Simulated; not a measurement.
# C3H3FO: one molecule under many settings

How do the results and run time of C3H3FO respond when the settings are drawn wide?

The runs use an electronic-structure code, Gaussian basis; the settings change from run to run.

## Step 1: The relaxed structure

The geometry comes from an earlier relaxation with PBE0-D4 in a triple-zeta def2 set; it is a stationary point, not always the lowest conformer.

SMILES `OCC#CF`, 8 atoms, charge 0, spin multiplicity 1.

Atoms are counted from 1 here; the program's logs count them from 0.

Bond lengths: O1–C2 1.410 Å, O1–H6 0.961 Å, C2–C3 1.461 Å, C2–H7 1.098 Å, C2–H8 1.092 Å, C3–C4 1.195 Å, C4–F5 1.273 Å. Angles: C2–O1–H6 108.1°, O1–C2–C3 113.5°, O1–C2–H7 111.4°, O1–C2–H8 106.1°, C3–C2–H7 108.9°, C3–C2–H8 109.6°, H7–C2–H8 107.1°, C2–C3–C4 178.3°, C3–C4–F5 179.5°.

Coordinates:

```xyz
8
charge 0, multiplicity 1
O    -0.71302   -0.23371    1.54928
C    -0.07191   -0.76321    0.41070
C     0.12907    0.21705   -0.65401
C     0.30553    1.04167   -1.50087
F     0.48677    1.91535   -2.40884
H    -0.22774    0.54703    1.82940
H     0.89703   -1.21121    0.66932
H    -0.71354   -1.57018    0.04932
```

## Step 2: PBEsol/6-31G

Set apart from the defaults: density fitting with cc-pVTZ-jkfit.

in.yaml reads:

```yaml
crystal:
  periodic: [false, false, false]
  atoms:
    - {symbol: O, position_ang: [-0.713016, -0.233713, 1.549277]}
    - {symbol: C, position_ang: [-0.071907, -0.763207, 0.410699]}
    - {symbol: C, position_ang: [0.129071, 0.217050, -0.654012]}
    - {symbol: C, position_ang: [0.305528, 1.041673, -1.500868]}
    - {symbol: F, position_ang: [0.486774, 1.915354, -2.408840]}
    - {symbol: H, position_ang: [-0.227744, 0.547026, 1.829403]}
    - {symbol: H, position_ang: [0.897030, -1.211207, 0.669324]}
    - {symbol: H, position_ang: [-0.713536, -1.570175, 0.049317]}
basis:
  gaussian: {orbitals: 6-31G, fitting: {mean_field: cc-pVTZ-jkfit}}
hamiltonian: {xc: {name: PBEsol}}
```

On the command line:

```sh
$ dft run in.yaml --threads 2 --pin off --events-out ev --progress --plain --max-ram 4352MiB
```

Standard output:

```text
Functional definition: PBEsol
  name "PBEsol"
  cite "Perdew et al., Phys. Rev. Lett. 100, 136406 (2008) doi:10.1103/PhysRevLett.100.136406"
  cite "Perdew, Burke & Ernzerhof, Phys. Rev. Lett. 77, 3865 (1996) doi:10.1103/PhysRevLett.77.3865"
  parent pbesol
  exchange = pbesol_x
  correlation = pbesol_c
485 factors; integrals over basis functions are off by at most 4.1e-3 eV
mean field evaluation 1: about -7874.4254 eV, gradient 5.5e1 eV
mean field evaluation 2: about -7854.3931 eV, gradient 1.1e2 eV
mean field evaluation 4: about -7880.9932 eV, gradient 9.8e0 eV
mean field evaluation 8: about -7881.1987 eV, gradient 2.5e-1 eV
mean field -7881.19884684 eV, -289.6287155529 hartree, gradient 4.5e-5 eV, S^2 0.000000; 0 other end points of the search recorded, 0 dependent functions left out
reference -7881.19886559 eV, -289.6287162421 hartree; 19, 19 occupied and 32, 32 virtual orbitals, 485 factors
Total energy: -7881.19886559 eV, -289.6287162421 hartree
```

Run time: 0.5 s. Hardware: 2 threads of Arm Neoverse V2, shared host.

## Step 3: wB97X/cc-pVTZ

Set apart from the defaults: charge -1, multiplicity 2, the search for lower states set to light.

in.yaml: that of step 2 with these lines changed.

```diff
@@ -12,3 +12,7 @@
 basis:
-  gaussian: {orbitals: 6-31G, fitting: {mean_field: cc-pVTZ-jkfit}}
-hamiltonian: {xc: {name: PBEsol}}
+  gaussian: {orbitals: cc-pVTZ}
+total_charge: -1
+magnetization: {spin_polarized: true, initial_magnetization: 1}
+hamiltonian: {xc: {name: wB97X}}
+scf: {lower_state_search: light}
+output: {forces: true}
```

The command is unchanged.

Standard output (excerpt; [...] marks lines left out):

```text
Functional definition: wB97X
  name "wB97X"
  cite "Chai & Head-Gordon, J. Chem. Phys. 128, 084106 (2008) doi:10.1063/1.2834918"
  cite "Becke, J. Chem. Phys. 107, 8554 (1997) doi:10.1063/1.475007"
[...]
  # The coefficients of nought are those of the uniform gas.
[...]
      + exact_x_lr(omega)
[...]
      + integral(e_c_pw_opposite_spin*poly(b97_u_opposite, 1, cos1, cos2, cos3, cos4))
985 factors; their error is unknown
234 factors; integrals over basis functions are off by at most 1.0e-5 eV
[...]
mean field -7918.60996344 eV, -291.0035487298 hartree, gradient 3.4e-5 eV, S^2 0.754277; 6 other end points of the search recorded, 0 dependent functions left out
[...]
reference -7918.60995293 eV, -291.0035483436 hartree; 20, 19 occupied and 172, 173 virtual orbitals, 985 factors
Total energy: -7918.60995293 eV, -291.0035483436 hartree
Atom 0 at    -0.713016    -0.233713     1.549277 Å, force    -1.529516    -1.537502     0.395765 eV/Å
Atom 1 at    -0.071907    -0.763207     0.410699 Å, force     0.359308     0.158283    -1.248440 eV/Å
Atom 2 at     0.129071     0.217050    -0.654012 Å, force    -0.363383    -0.299593     1.839736 eV/Å
Atom 3 at     0.305528     1.041673    -1.500868 Å, force     0.163918    -1.044663    -0.379594 eV/Å
Atom 4 at     0.486774     1.915354    -2.408840 Å, force     0.259426     1.552661    -1.379279 eV/Å
Atom 5 at    -0.227744     0.547026     1.829403 Å, force     1.112666     1.225484     0.421125 eV/Å
Atom 6 at     0.897030    -1.211207     0.669324 Å, force     0.337430     0.101112     0.296609 eV/Å
Atom 7 at    -0.713536    -1.570175     0.049317 Å, force    -0.339850    -0.155782     0.054079 eV/Å
Dipole moment:     0.164979     0.263197    -1.133221 e Å
```

Run time: 38 s. Hardware: 2 threads of Arm Neoverse V2, shared host; peak memory 0.75 GiB.

Largest force 2.205 eV/Å, ⟨S²⟩ 0.754.

## Step 4: B2GP-PLYP/def2-SVP

This run has atoms shaken by 0.08 Å, high accuracy.

in.yaml reads:

```yaml
crystal:
  periodic: [false, false, false]
  atoms:
    - {symbol: O, position_ang: [-0.838169, -0.190987, 1.592236]}
    - {symbol: C, position_ang: [-0.086315, -0.798456, 0.381663]}
    - {symbol: C, position_ang: [0.072402, 0.122794, -0.635200]}
    - {symbol: C, position_ang: [0.350667, 1.002427, -1.406434]}
    - {symbol: F, position_ang: [0.542156, 1.823820, -2.372545]}
    - {symbol: H, position_ang: [-0.118937, 0.717303, 1.826568]}
    - {symbol: H, position_ang: [0.959313, -1.289413, 0.783563]}
    - {symbol: H, position_ang: [-0.605135, -1.569740, 0.008406]}
basis:
  gaussian: {orbitals: def2-SVP}
hamiltonian: {xc: {name: B2GP-PLYP}}
accuracy: high
output: {forces: true}
```

Launched as before.

Standard output (excerpt; [...] marks lines left out):

```text
Functional definition: B2GP-PLYP
  name "B2GP-PLYP"
  cite "Karton, Tarnopolsky, Lamère, Schatz & Martin, J. Phys. Chem. A 112, 12868 (2008) doi:10.1021/jp801805p"
  cite "Becke, Phys. Rev. A 38, 3098 (1988) doi:10.1103/PhysRevA.38.3098"
  cite "Lee, Yang & Parr, Phys. Rev. B 37, 785 (1988) doi:10.1103/PhysRevB.37.785"
[...]
1913 factors; integrals over basis functions are off by at most 3.1e-9 eV
[...]
mean field -7894.96783649 eV, -290.1347165894 hartree, gradient 7.9e-8 eV, S^2 0.000000; 0 other end points of the search recorded, 0 dependent functions left out
5 core orbitals not correlated: weight in the atoms' cores, before any rotation towards them, 1.000 or more for the frozen orbitals, at most 0.000 for the correlated occupied ones
reference -7894.96785267 eV, -290.1347171843 hartree; 14, 14 occupied and 66, 66 virtual orbitals, 1913 factors
second order -24.35841738 eV of doubles, -0.00000000 eV of singles
[...]
Total energy: -7903.73688293 eV, -290.4569731024 hartree
Atom 0 at    -0.838169    -0.190987     1.592236 Å, force     4.757242     2.966634    -1.202567 eV/Å
Atom 1 at    -0.086315    -0.798456     0.381663 Å, force     2.855925     0.981968     6.288264 eV/Å
Atom 2 at     0.072402     0.122794    -0.635200 Å, force     0.869342     1.754101    -1.266479 eV/Å
Atom 3 at     0.350667     1.002427    -1.406434 Å, force     0.042695     0.631522    -1.172477 eV/Å
Atom 4 at     0.542156     1.823820    -2.372545 Å, force     0.011685     0.026257     0.243253 eV/Å
Atom 5 at    -0.118937     0.717303     1.826568 Å, force    -3.516275    -4.255105    -0.996174 eV/Å
Atom 6 at     0.959313    -1.289413     0.783563 Å, force    -2.311231     1.355981    -1.016670 eV/Å
Atom 7 at    -0.605135    -1.569740     0.008406 Å, force    -2.709382    -3.461358    -0.877149 eV/Å
Dipole moment:     0.328764     0.012964    -0.088265 e Å
```

It took 12 s on 2 threads of Arm Neoverse V2, shared host.

Largest force 6.976 eV/Å, dipole 1.64 D.

## Step 5: B2PLYP/aug-cc-pVDZ

Options: atoms shaken by 0.03 Å, a grid of angular degree 23, the search for lower states set to off.

in.yaml reads:

```yaml
crystal:
  periodic: [false, false, false]
  atoms:
    - {symbol: O, position_ang: [-0.669335, -0.230661, 1.646401]}
    - {symbol: C, position_ang: [-0.060505, -0.748423, 0.395415]}
    - {symbol: C, position_ang: [0.149021, 0.162563, -0.619523]}
    - {symbol: C, position_ang: [0.296998, 1.050244, -1.541311]}
    - {symbol: F, position_ang: [0.501635, 1.922367, -2.437517]}
    - {symbol: H, position_ang: [-0.268084, 0.582697, 1.835270]}
    - {symbol: H, position_ang: [0.886445, -1.240471, 0.609386]}
    - {symbol: H, position_ang: [-0.763469, -1.566665, 0.069950]}
basis:
  gaussian: {orbitals: aug-cc-pVDZ, final_grid: {core_spheres: 8, valence_spheres: 7, degree: 23}}
hamiltonian: {xc: {name: B2PLYP}}
scf: {lower_state_search: off}
output: {forces: true}
```

The command is unchanged.

Standard output (excerpt; [...] marks lines left out):

```text
Functional definition: B2PLYP
  name "B2PLYP"
  cite "Grimme, J. Chem. Phys. 124, 034108 (2006) doi:10.1063/1.2148954"
  cite "Becke, Phys. Rev. A 38, 3098 (1988) doi:10.1103/PhysRevA.38.3098"
  cite "Lee, Yang & Parr, Phys. Rev. B 37, 785 (1988) doi:10.1103/PhysRevB.37.785"
[...]
1397 factors; integrals over basis functions are off by at most 6.3e-4 eV
[...]
mean field -7906.94475656 eV, -290.5748602840 hartree, gradient 5.9e-6 eV, S^2 0.000000; 0 other end points of the search recorded, 0 dependent functions left out
5 core orbitals not correlated: weight in the atoms' cores, before any rotation towards them, 1.000 or more for the frozen orbitals, at most 0.000 for the correlated occupied ones
reference -7906.94495459 eV, -290.5748675615 hartree; 14, 14 occupied and 123, 123 virtual orbitals, 1397 factors
second order -27.37136217 eV of doubles, -0.00000000 eV of singles
[...]
Total energy: -7914.33522238 eV, -290.8464548933 hartree
Atom 0 at    -0.669335    -0.230661     1.646401 Å, force    -0.468189    -2.303328    -1.600676 eV/Å
Atom 1 at    -0.060505    -0.748423     0.395415 Å, force    -1.648197    -2.757712     2.797286 eV/Å
Atom 2 at     0.149021     0.162563    -0.619523 Å, force     0.973436     6.820819    -6.787823 eV/Å
Atom 3 at     0.296998     1.050244    -1.541311 Å, force    -0.928312    -5.043446     5.341639 eV/Å
Atom 4 at     0.501635     1.922367    -2.437517 Å, force     0.215399     0.833732    -0.930005 eV/Å
Atom 5 at    -0.268084     0.582697     1.835270 Å, force     1.041152     2.041299     0.461428 eV/Å
Atom 6 at     0.886445    -1.240471     0.609386 Å, force     0.372920    -0.239566     0.430664 eV/Å
Atom 7 at    -0.763469    -1.566665     0.069950 Å, force     0.441791     0.648203     0.287487 eV/Å
Dipole moment:     0.238477     0.042557    -0.131833 e Å
Checks for a lower state left out: starts, cluster_reference, orbital_swaps, neighbouring_geometries, increment
```

Wall time 7.5 s (2 threads of Arm Neoverse V2, shared host); peak memory 0.51 GiB.

Largest force 9.672 eV/Å, dipole 1.32 D.

(Part 1 of 2 ends here.)
